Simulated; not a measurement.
# Al₂H (quartet): correlated methods under varied settings at distance Al1–Al2 = 6.453 Å

What do other methods and options give for Al₂H (quartet) at this geometry, and how long do they take?

The runs use an electronic-structure code, Gaussian basis; the settings change from run to run.

20 further runs of the same task are left out: 18 that didn't finish, 2 set aside as unsound or not needed.

## 1. The system

The geometry derives from a PBE0/def2-TZVP stationary point (not a proven minimum). One bond is set to the value named and the two fragments are kept rigid.

3 atoms, charge 0, spin multiplicity 4.

Atoms are counted from 1 here; the program's logs count them from 0.

Bond lengths: Al1–H3 1.583 Å.

## 2. MRCISD+Q(relaxed)(5,6)/6-31G

The input, in.yaml:

```yaml
crystal:
  periodic: [false, false, false]
  atoms:
    - {symbol: Al, position_ang: [0.000000, 0.000000, 1.623251]}
    - {symbol: Al, position_ang: [0.000000, 0.000000, -4.829749]}
    - {symbol: H, position_ang: [0.000000, 0.000000, 3.206498]}
basis:
  gaussian: {orbitals: 6-31G}
magnetization: {spin_polarized: false, initial_magnetization: 3}
hamiltonian: {pseudopotentials: {relativity: none}}
correlation: {method: fic_mrcisd_q_relaxed, electrons: valence, active_space: {window: {electrons: 5, orbitals: 6}, states: [{multiplicity: 4, weights: [1, 1, 0.5]}], root: 0}}
```

Started as:

```sh
$ dft run in.yaml --threads 1 --pin off --events-out ev --progress --plain --max-ram 2393MiB
```

Log, shortened:

```text
Functional definition: HF
  name "HF"
  cite "Fock, Z. Phys. 61, 126 (1930) doi:10.1007/BF01340294"
  parent pbe
[...]
529 factors; integrals over basis functions are off by at most 1.6e-7 eV
[...]
mean field -13176.79928763 eV, -484.2384422652 hartree, gradient 1.5e-6 eV, S^2 3.750000; 15 other end points of the search recorded, 0 dependent functions left out
reference -13176.79928763 eV, -484.2384422652 hartree; 15, 12 occupied and 13, 16 virtual orbitals, 529 factors
state -13177.31690927 eV, -484.2574645093 hartree
state -13177.31062373 eV, -484.2572335202 hartree
state -13177.22466638 eV, -484.2540746456 hartree
contracted CI cycle   1: correlation -0.00000000 eV, -0.0000000000 hartree, residual 5.49e0 eV
contracted CI cycle   2: correlation -0.96048809 eV, -0.0352972864 hartree, residual 1.12e0 eV
contracted CI cycle   3: correlation -1.01758077 eV, -0.0373954035 hartree, residual 3.66e-1 eV
contracted CI cycle   4: correlation -1.02485703 eV, -0.0376628012 hartree, residual 1.90e-1 eV
contracted CI cycle   5: correlation -1.02723274 eV, -0.0377501069 hartree, residual 8.69e-2 eV
contracted CI cycle   6: correlation -1.02763287 eV, -0.0377648116 hartree, residual 2.58e-2 eV
contracted CI cycle   7: correlation -1.02765939 eV, -0.0377657858 hartree, residual 5.97e-3 eV
contracted CI cycle   8: correlation -1.02766073 eV, -0.0377658354 hartree, residual 1.51e-3 eV
[...]
contracted CI cycle   4: correlation -1.02585515 eV, -0.0376994814 hartree, residual 1.89e-1 eV
contracted CI cycle   5: correlation -1.02821275 eV, -0.0377861216 hartree, residual 8.73e-2 eV
contracted CI cycle   6: correlation -1.02861592 eV, -0.0378009378 hartree, residual 2.66e-2 eV
contracted CI cycle   7: correlation -1.02864415 eV, -0.0378019753 hartree, residual 7.16e-3 eV
contracted CI cycle   8: correlation -1.02864622 eV, -0.0378020514 hartree, residual 2.21e-3 eV
contracted CI cycle   9: correlation -1.02864651 eV, -0.0378020622 hartree, residual 1.09e-3 eV
state -13177.31062373 eV, -484.2572335202 hartree; corrected -13178.39245250 eV, -484.2969899942 hartree
contracted CI cycle   1: correlation -0.00000000 eV, -0.0000000000 hartree, residual 5.54e0 eV
contracted CI cycle   2: correlation -1.02675719 eV, -0.0377326308 hartree, residual 1.18e0 eV
contracted CI cycle   3: correlation -1.09045665 eV, -0.0400735429 hartree, residual 3.68e-1 eV
contracted CI cycle   4: correlation -1.09751167 eV, -0.0403328099 hartree, residual 1.81e-1 eV
contracted CI cycle   5: correlation -1.09973709 eV, -0.0404145928 hartree, residual 8.76e-2 eV
contracted CI cycle   6: correlation -1.10014662 eV, -0.0404296427 hartree, residual 2.69e-2 eV
contracted CI cycle   7: correlation -1.10017360 eV, -0.0404306342 hartree, residual 7.13e-3 eV
contracted CI cycle   8: correlation -1.10017555 eV, -0.0404307056 hartree, residual 2.09e-3 eV
contracted CI cycle   9: correlation -1.10017576 eV, -0.0404307133 hartree, residual 8.11e-4 eV
state -13177.22466638 eV, -484.2540746456 hartree; corrected -13178.39100727 eV, -484.2969368830 hartree
Total energy: -13178.39759376 eV, -484.2971789319 hartree
```

Run time: 2.8 s. Hardware: 1 thread of AMD EPYC 7B13, shared host.

From the report: 45 determinants; active occupations (of the averaged states) 1.92, 1.00, 1.00, 0.42, 0.42, 0.23.

## 3. FCI/STO-3G

The input, in.yaml:

```yaml
crystal:
  periodic: [false, false, false]
  atoms:
    - {symbol: Al, position_ang: [0.000000, 0.000000, 1.623251]}
    - {symbol: Al, position_ang: [0.000000, 0.000000, -4.829749]}
    - {symbol: H, position_ang: [0.000000, 0.000000, 3.206498]}
basis:
  gaussian: {orbitals: STO-3G}
magnetization: {spin_polarized: false, initial_magnetization: 3}
correlation: {method: fci, electrons: valence}
output: {forces: true}
```

Launched as before.

Log, shortened:

```text
Functional definition: HF
  name "HF"
  cite "Fock, Z. Phys. 61, 126 (1930) doi:10.1007/BF01340294"
  parent pbe
[...]
271 factors; integrals over basis functions are off by at most 2.9e-8 eV
[...]
mean field -13013.90329720 eV, -478.2521250317 hartree, gradient 5.2e-10 eV, S^2 3.750000; 17 other end points of the search recorded, 0 dependent functions left out
[...]
determinant -13013.90329720 eV, -478.2521250317 hartree, with singles and doubles -13015.23328048 eV, -478.3010010157 hartree
determinant -13013.89781032 eV, -478.2519233925 hartree, with singles and doubles -13015.22887638 eV, -478.3008391679 hartree
determinant -13013.89718731 eV, -478.2519004974 hartree, with singles and doubles -13015.22828565 eV, -478.3008174589 hartree
determinant -13013.90329720 eV, -478.2521250317 hartree, with singles and doubles -13015.23408245 eV, -478.3010304877 hartree
determinant -13013.89781032 eV, -478.2519233925 hartree, with singles and doubles -13015.22969599 eV, -478.3008692879 hartree
determinant -13013.89718731 eV, -478.2519004974 hartree, with singles and doubles -13015.22909907 eV, -478.3008473518 hartree
10 core orbitals not correlated: weight in the atoms' cores, before any rotation towards them, 1.000 or more for the frozen orbitals, at most 0.000 for the correlated occupied ones
reference -13013.90329720 eV, -478.2521250317 hartree; 5, 2 occupied and 4, 7 virtual orbitals, 271 factors
state -13015.24165346 eV, -478.3013087171 hartree
[...]
Total energy: -13015.24165346 eV, -478.3013087171 hartree
Atom 0 at     0.000000     0.000000     1.623251 Å, force    -0.000000    -0.000000     0.927582 eV/Å
Atom 1 at     0.000000     0.000000    -4.829749 Å, force     0.000000     0.000000     0.001952 eV/Å
Atom 2 at     0.000000     0.000000     3.206498 Å, force     0.000000     0.000000    -0.929534 eV/Å
Dipole moment:     0.000000     0.000000    -0.352097 e Å
```

It took 1.1 s on 1 thread of AMD EPYC 7B13, shared host.

From the report: 1,140 determinants, symmetry B1.

## 4. CASSCF(5,4)/def2-mTZVP

Changes to in.yaml since step 3:

```diff
@@ -7,5 +7,5 @@
 basis:
-  gaussian: {orbitals: STO-3G}
+  gaussian: {orbitals: def2-mTZVP}
 magnetization: {spin_polarized: false, initial_magnetization: 3}
-correlation: {method: fci, electrons: valence}
-output: {forces: true}
+correlation: {active_space: {window: {electrons: 5, orbitals: 4}}}
+accuracy: high
```

Launched as before.

Log, shortened:

```text
Functional definition: HF
  name "HF"
  cite "Fock, Z. Phys. 61, 126 (1930) doi:10.1007/BF01340294"
  parent pbe
[...]
694 factors; integrals over basis functions are off by at most 1.0e-8 eV
[...]
mean field -13177.88580768 eV, -484.2783711403 hartree, gradient 9.7e-8 eV, S^2 3.750000; 16 other end points of the search recorded, 0 dependent functions left out
reference -13177.88580768 eV, -484.2783711403 hartree; 15, 12 occupied and 32, 35 virtual orbitals, 694 factors
state -13177.88580768 eV, -484.2783711403 hartree
Total energy: -13177.88580768 eV, -484.2783711403 hartree
```

Run time: 5 s. Hardware: 1 thread of AMD EPYC 7B13, shared host.

From the report: 4 determinants; active occupations 2.00, 1.00, 1.00, 1.00. With so small a space the active step adds no correlation: the energy is the mean field's.

## 5. CCSDTQ on ROHF/STO-3G

Changes to in.yaml since step 4:

```diff
@@ -7,5 +7,5 @@
 basis:
-  gaussian: {orbitals: def2-mTZVP}
+  gaussian: {orbitals: STO-3G}
 magnetization: {spin_polarized: false, initial_magnetization: 3}
-correlation: {active_space: {window: {electrons: 5, orbitals: 4}}}
+correlation: {method: ccsdtq, electrons: outside_noble_gas}
 accuracy: high
```

Same command.

Log, shortened:

```text
Functional definition: HF
  name "HF"
  cite "Fock, Z. Phys. 61, 126 (1930) doi:10.1007/BF01340294"
  parent pbe
[...]
271 factors; integrals over basis functions are off by at most 8.3e-9 eV
[...]
mean field -13013.90329721 eV, -478.2521250318 hartree, gradient 1.4e-8 eV, S^2 3.750000; 19 other end points of the search recorded, 0 dependent functions left out
[...]
determinant -13013.90329721 eV, -478.2521250318 hartree, with singles and doubles -13015.23325138 eV, -478.3009999463 hartree
determinant -13013.89781032 eV, -478.2519233926 hartree, with singles and doubles -13015.22884722 eV, -478.3008380963 hartree
determinant -13013.89718732 eV, -478.2519004975 hartree, with singles and doubles -13015.22825606 eV, -478.3008163715 hartree
determinant -13012.45209161 eV, -478.1987942098 hartree, with singles and doubles -13013.59982216 eV, -478.2409725294 hartree
[...]
determinant -13007.28000954 eV, -478.0087236997 hartree, with no singles and doubles
determinant -13013.90329721 eV, -478.2521250318 hartree, with singles and doubles -13015.23405271 eV, -478.3010293947 hartree
determinant -13013.89781032 eV, -478.2519233926 hartree, with singles and doubles -13015.22966536 eV, -478.3008681623 hartree
determinant -13013.89718732 eV, -478.2519004975 hartree, with singles and doubles -13015.22906871 eV, -478.3008462361 hartree
10 core orbitals not correlated: weight in the atoms' cores, before any rotation towards them, 1.000 or more for the frozen orbitals, at most 0.000 for the correlated occupied ones
reference -13013.90329721 eV, -478.2521250318 hartree; 5, 2 occupied and 4, 7 virtual orbitals, 271 factors
second order -0.74795159 eV of doubles, -0.00794495 eV of singles
cycle   1  -1.07434473 eV  change   -3.2e-1 eV  update   6.2e-2
[...]
cycle  23  -1.33832537 eV  change   1.0e-10 eV  update  2.2e-10
Total energy: -13015.24162257 eV, -478.3013075819 hartree
```

Run time: 11 s. Hardware: 1 thread of AMD EPYC 7B13, shared host.

From the report: correlation -1.3383 eV; T1 0.018; largest double amplitude 0.13.

## 6. CCSDT(Q)/cc-pVDZ

The input, in.yaml:

```yaml
crystal:
  periodic: [false, false, false]
  atoms:
    - {symbol: Al, position_ang: [0.000000, 0.000000, 1.623251]}
    - {symbol: Al, position_ang: [0.000000, 0.000000, -4.829749]}
    - {symbol: H, position_ang: [0.000000, 0.000000, 3.206498]}
basis:
  gaussian: {orbitals: cc-pVDZ}
magnetization: {spin_polarized: true, initial_magnetization: 3}
hamiltonian: {xc: {name: B3LYP}}
correlation: {method: ccsdt_q, electrons: valence}
```

The command is unchanged.

Log, shortened:

```text
Functional definition: B3LYP
  name "B3LYP"
  cite "Stephens, Devlin, Chabalowski & Frisch, J. Phys. Chem. 98, 11623 (1994) doi:10.1021/j100096a001"
  cite "Becke, Phys. Rev. A 38, 3098 (1988) doi:10.1103/PhysRevA.38.3098"
  cite "Lee, Yang & Parr, Phys. Rev. B 37, 785 (1988) doi:10.1103/PhysRevB.37.785"
  cite "Vosko, Wilk & Nusair, Can. J. Phys. 58, 1200 (1980) doi:10.1139/p80-159"
[...]
719 factors; integrals over basis functions are off by at most 1.7e-7 eV
[...]
mean field -13205.99517113 eV, -485.3113711939 hartree, gradient 1.0e-6 eV, S^2 3.757276; 13 other end points of the search recorded, 0 dependent functions left out
10 core orbitals not correlated: weight in the atoms' cores, before any rotation towards them, 1.000 or more for the frozen orbitals, at most 0.000 for the correlated occupied ones
reference -13177.78840555 eV, -484.2747916781 hartree; 5, 2 occupied and 26, 29 virtual orbitals, 719 factors
second order -1.90529439 eV of doubles, -0.10699216 eV of singles
cycle   1  -2.53478732 eV  change   -5.2e-1 eV  update   7.7e-2
[...]
cycle  16  -2.86631739 eV  change    5.3e-7 eV  update   4.4e-7
perturbative correction -0.00035263 eV, -0.0000129588 hartree
Total energy: -13180.65507556 eV, -484.3801398581 hartree
```

It took 17 s on 1 thread of AMD EPYC 7B13, shared host.

From the report: ⟨S²⟩ of the determinant 3.757 (pure quartet: 3.75); correlation -2.8667 eV; T1 0.018; largest double amplitude 0.11. The orbitals are Kohn-Sham ones, so correlation energy and T1 don't compare with those on Hartree-Fock orbitals.

## 7. All runs side by side

```
                                                   level         correlated  functions  energy (eV)   time
MRCISD+Q(relaxed)(5,6)/6-31G (lowest root of an average)            valence         28  -13178.3976  2.8 s
                                              FCI/STO-3G            valence         19  -13015.2417  1.1 s
                                  CASSCF(5,4)/def2-mTZVP                            47  -13177.8858    5 s
                                   CCSDTQ on ROHF/STO-3G  outside noble gas         19  -13015.2416   11 s
                    CCSDT(Q)/cc-pVDZ (on B3LYP orbitals)            valence         41  -13180.6551   17 s
```

## 8. Summary of results

| quantity | value |
| --- | --- |
| runs | 5 |
| quickest | FCI/STO-3G, 1.1 s |
| slowest | CCSDT(Q)/cc-pVDZ (on B3LYP orbitals), 17 s |

**Reading.** Total energies in different bases, with other cores or another treatment of relativity can't be set against each other. CCSDT(Q)/cc-pVDZ (on B3LYP orbitals) took 15 times as long as FCI/STO-3G; the jobs differ in more than the method.
